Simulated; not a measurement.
# PH2+ (singlet): correlated methods under varied settings at distance P1–H3 = 1.538 Å

Aim: run PH2+ (singlet) at one geometry under a spread of methods and options, and see what each costs and gives.

Program: an electronic-structure code, Gaussian basis. Level of theory: the settings change from run to run. These are calculated values, not measurements.

9 further runs of the same task are left out: 9 that didn't finish. Runs told in other sessions of the task aren't counted.

### Step 1. The system

The geometry derives from a PBE0/def2-TZVP stationary point (not a proven minimum). One bond is set to the value named and the two fragments are kept rigid.

3 atoms, charge 1, spin multiplicity 1.

Atoms are counted from 1 here; the program's logs count them from 0.

Bond lengths: P1–H2 1.429 Å, P1–H3 1.538 Å. Angles: H2–P1–H3 91.7°.

### Step 2. CISD/def2-SVP

in.yaml

```yaml
crystal:
  periodic: [false, false, false]
  atoms:
    - {symbol: P, position_ang: [0.000000, -0.063140, -0.002386]}
    - {symbol: H, position_ang: [0.000000, 0.932255, -1.027942]}
    - {symbol: H, position_ang: [0.000000, 1.008038, 1.101254]}
basis:
  gaussian: {orbitals: def2-SVP}
total_charge: 1
correlation: {active_space: {ras: {orbitals: [3, 0, 20], electrons: 6, max_holes: 2, max_particles: 2}, fixed_orbitals: true}}
```

Command:

```
$ dft run in.yaml --threads 1 --pin off --events-out ev --progress --plain --max-ram 2393MiB
```

Standard output:

```text
Functional definition: HF
  name "HF"
  cite "Fock, Z. Phys. 61, 126 (1930) doi:10.1007/BF01340294"
  parent pbe
  exchange = exact_x
  correlation = 0
264 factors; integrals over basis functions are off by at most 1.1e-3 eV
mean field evaluation 1: about -9290.1700 eV, gradient 6.5e0 eV
mean field evaluation 2: about -9290.1702 eV, gradient 6.5e0 eV
mean field evaluation 4: about -9290.3660 eV, gradient 2.6e-1 eV
mean field evaluation 8: about -9290.3665 eV, gradient 2.7e-6 eV
mean field -9290.36651108 eV, -341.4146720456 hartree, gradient 2.0e-6 eV, S^2 0.000000; 0 other end points of the search recorded, 0 dependent functions left out
reference -9290.36651108 eV, -341.4146720456 hartree; 8, 8 occupied and 20, 20 virtual orbitals, 264 factors
state -9293.68700445 eV, -341.5366979261 hartree
Total energy: -9293.68700445 eV, -341.5366979261 hartree
```

Run time: 0.27 s. Hardware: 1 thread of Arm Neoverse V2, shared host.

From the report: 2,809 determinants.

### Step 3. CASCI(4,4)/cc-pVDZ

in.yaml

```yaml
crystal:
  periodic: [false, false, false]
  atoms:
    - {symbol: P, position_ang: [0.000000, -0.063140, -0.002386]}
    - {symbol: H, position_ang: [0.000000, 0.932255, -1.027942]}
    - {symbol: H, position_ang: [0.000000, 1.008038, 1.101254]}
basis:
  gaussian: {orbitals: cc-pVDZ}
total_charge: 1
correlation: {active_space: {window: {electrons: 4, orbitals: 4}, fixed_orbitals: true}}
output: {forces: true}
```

Same command.

Standard output, cut to the lines that bear on the results:

```text
Functional definition: HF
  name "HF"
  cite "Fock, Z. Phys. 61, 126 (1930) doi:10.1007/BF01340294"
  parent pbe
[...]
279 factors; integrals over basis functions are off by at most 1.4e-3 eV
[...]
mean field -9293.35398504 eV, -341.5244596887 hartree, gradient 7.8e-7 eV, S^2 0.000000; 0 other end points of the search recorded, 0 dependent functions left out
reference -9293.35398504 eV, -341.5244596887 hartree; 8, 8 occupied and 20, 20 virtual orbitals, 279 factors
state -9293.67643136 eV, -341.5363093724 hartree
[...]
Total energy: -9293.67643136 eV, -341.5363093724 hartree
Atom 0 at     0.000000    -0.063140    -0.002386 Å, force     0.000000     1.559999     1.027133 eV/Å
Atom 1 at     0.000000     0.932255    -1.027942 Å, force    -0.000000    -0.285075     0.190742 eV/Å
Atom 2 at     0.000000     1.008038     1.101254 Å, force     0.000000    -1.274924    -1.217875 eV/Å
Dipole moment:    -0.000000     0.216248    -0.002729 e Å
```

Run time: 0.15 s. Hardware: 1 thread of Arm Neoverse V2, shared host.

From the report: 18 determinants; active occupations 1.99, 1.96, 0.03, 0.02.

### Step 4. BCCD on UHF/cc-pVDZ

in.yaml, as its differences from that of step 3:

```diff
@@ -9,3 +9,3 @@
 total_charge: 1
-correlation: {active_space: {window: {electrons: 4, orbitals: 4}, fixed_orbitals: true}}
-output: {forces: true}
+magnetization: {spin_polarized: true, initial_magnetization: 0}
+correlation: {method: bccd, electrons: outside_noble_gas}
```

Launched as before.

Standard output, cut to the lines that bear on the results:

```text
Functional definition: HF
  name "HF"
  cite "Fock, Z. Phys. 61, 126 (1930) doi:10.1007/BF01340294"
  parent pbe
[...]
279 factors; integrals over basis functions are off by at most 1.4e-3 eV
[...]
mean field -9293.45707129 eV, -341.5282480385 hartree, gradient 2.6e-6 eV, S^2 0.386226; 4 other end points of the search recorded, 0 dependent functions left out
determinant -9293.45707129 eV, -341.5282480385 hartree, with singles and doubles -9296.80977873 eV, -341.6514577644 hartree
determinant -9291.99482086 eV, -341.4745113264 hartree, with singles and doubles -9295.14285235 eV, -341.5901993497 hartree
5 core orbitals not correlated: weight in the atoms' cores, before any rotation towards them, 1.000 or more for the frozen orbitals, at most 0.000 for the correlated occupied ones
reference -9293.45707129 eV, -341.5282480385 hartree; 3, 3 occupied and 20, 20 virtual orbitals, 279 factors
second order -2.41999891 eV of doubles, -0.00000000 eV of singles
cycle   1  -3.43994813 eV  change   -8.7e-2 eV  update   3.3e-2
[...]
cycle  14  -3.37472263 eV  change    3.5e-6 eV  update   1.8e-6
Total energy: -9296.83179392 eV, -341.6522668078 hartree
```

Wall time 0.48 s (1 thread of Arm Neoverse V2, shared host).

From the report: ⟨S²⟩ of the determinant 0.386 (pure singlet: 0.00); correlation -3.3747 eV; largest double amplitude 0.09.

### Step 5. CCSD(T) on UHF/def2-SVPD

in.yaml, as its differences from that of step 4:

```diff
@@ -7,5 +7,6 @@
 basis:
-  gaussian: {orbitals: cc-pVDZ}
+  gaussian: {orbitals: def2-SVPD}
 total_charge: 1
 magnetization: {spin_polarized: true, initial_magnetization: 0}
-correlation: {method: bccd, electrons: outside_noble_gas}
+hamiltonian: {pseudopotentials: {relativity: none}}
+correlation: {method: ccsd_t, electrons: valence}
```

The command is unchanged.

Standard output, cut to the lines that bear on the results:

```text
Functional definition: HF
  name "HF"
  cite "Fock, Z. Phys. 61, 126 (1930) doi:10.1007/BF01340294"
  parent pbe
[...]
377 factors; integrals over basis functions are off by at most 9.8e-4 eV
[...]
mean field -9290.59203436 eV, -341.4229598733 hartree, gradient 1.8e-6 eV, S^2 0.398767; 4 other end points of the search recorded, 0 dependent functions left out
determinant -9290.59203436 eV, -341.4229598733 hartree, with singles and doubles -9294.03916145 eV, -341.5496394574 hartree
determinant -9289.12192455 eV, -341.3689343341 hartree, with singles and doubles -9292.37252688 eV, -341.4883917664 hartree
determinant -9290.48019994 eV, -341.4188500342 hartree, with singles and doubles -9294.07278867 eV, -341.5508752349 hartree
determinant -9290.59203436 eV, -341.4229598733 hartree, with singles and doubles -9294.05231028 eV, -341.5501226680 hartree
determinant -9290.48019994 eV, -341.4188500342 hartree, with singles and doubles -9294.06328243 eV, -341.5505258869 hartree
5 core orbitals not correlated: weight in the atoms' cores, before any rotation towards them, 1.000 or more for the frozen orbitals, at most 0.000 for the correlated occupied ones
reference -9290.48019994 eV, -341.4188500342 hartree; 3, 3 occupied and 32, 32 virtual orbitals, 377 factors
second order -2.75977030 eV of doubles, -0.00000000 eV of singles
cycle   1  -3.58308227 eV  change    2.2e-7 eV  update   1.1e-6
perturbative correction -0.08184320 eV, -0.0030076822 hartree
Total energy: -9294.14512541 eV, -341.5535335611 hartree
```

It took 0.96 s on 1 thread of Arm Neoverse V2, shared host.

From the report: ⟨S²⟩ of the determinant 0.000 (pure singlet: 0.00); correlation -3.6649 eV; T1 0.013; largest double amplitude 0.09.

### Step 6. BCCD(T) on RHF/aug-cc-pVDZ

in.yaml

```yaml
crystal:
  periodic: [false, false, false]
  atoms:
    - {symbol: P, position_ang: [0.000000, -0.063140, -0.002386]}
    - {symbol: H, position_ang: [0.000000, 0.932255, -1.027942]}
    - {symbol: H, position_ang: [0.000000, 1.008038, 1.101254]}
basis:
  gaussian: {orbitals: aug-cc-pVDZ}
total_charge: 1
magnetization: {spin_polarized: false}
correlation: {method: bccd_t, electrons: outside_noble_gas}
accuracy: high
output: {forces: true}
```

The command is unchanged.

Standard output, cut to the lines that bear on the results:

```text
Functional definition: HF
  name "HF"
  cite "Fock, Z. Phys. 61, 126 (1930) doi:10.1007/BF01340294"
  parent pbe
[...]
836 factors; integrals over basis functions are off by at most 3.5e-9 eV
[...]
mean field -9293.40640523 eV, -341.5263860951 hartree, gradient 1.6e-8 eV, S^2 0.000000; 0 other end points of the search recorded, 0 dependent functions left out; unrestricted orbitals would lower it
5 core orbitals not correlated: weight in the atoms' cores, before any rotation towards them, 1.000 or more for the frozen orbitals, at most 0.000 for the correlated occupied ones
reference -9293.40640523 eV, -341.5263860951 hartree; 3, 3 occupied and 37, 37 virtual orbitals, 836 factors
second order -2.73905892 eV of doubles, -0.00000000 eV of singles
cycle   1  -3.30344055 eV  change   -5.6e-1 eV  update   6.2e-2
[...]
cycle  23  -3.56100048 eV  change   2.6e-10 eV  update  2.4e-10
perturbative correction -0.08163068 eV, -0.0029998723 hartree
[...]
Total energy: -9297.04903639 eV, -341.6602503212 hartree
Atom 0 at     0.000000    -0.063140    -0.002386 Å, force     0.000000     0.971250     1.317517 eV/Å
Atom 1 at     0.000000     0.932255    -1.027942 Å, force    -0.000000     0.152566    -0.191888 eV/Å
Atom 2 at     0.000000     1.008038     1.101254 Å, force    -0.000000    -1.123816    -1.125628 eV/Å
Dipole moment:    -0.000000     0.166449    -0.000422 e Å
```

Wall time 2.1 s (1 thread of Arm Neoverse V2, shared host).

From the report: correlation -3.6426 eV; largest double amplitude 0.09.

### Step 7. The runs in one table


| level | correlated | functions | energy (eV) | from FCI (meV) | time |
| --- | --- | --- | --- | --- | --- |
| CISD/def2-SVP | outside noble gas | 28 | -9293.6870 |  | 0.27 s |
| CASCI(4,4)/cc-pVDZ |  | 28 | -9293.6764 | 3249.8 | 0.15 s |
| BCCD on UHF/cc-pVDZ | outside noble gas | 28 | -9296.8318 | 94.4 | 0.48 s |
| CCSD(T) on UHF/def2-SVPD | valence | 40 | -9294.1451 |  | 0.96 s |
| BCCD(T) on RHF/aug-cc-pVDZ | outside noble gas | 45 | -9297.0490 |  | 2.1 s |

### Step 8. Outcome

```
quantity                              value
    runs                                  5
quickest         CASCI(4,4)/cc-pVDZ, 0.15 s
 slowest  BCCD(T) on RHF/aug-cc-pVDZ, 2.1 s
```

What this shows: Total energies in different bases, with other cores or another treatment of relativity can't be set against each other. BCCD(T) on RHF/aug-cc-pVDZ took 14 times as long as CASCI(4,4)/cc-pVDZ; the jobs differ in more than the method. Hartree-Fock, CASSCF and CASCI lack dynamic correlation by design.
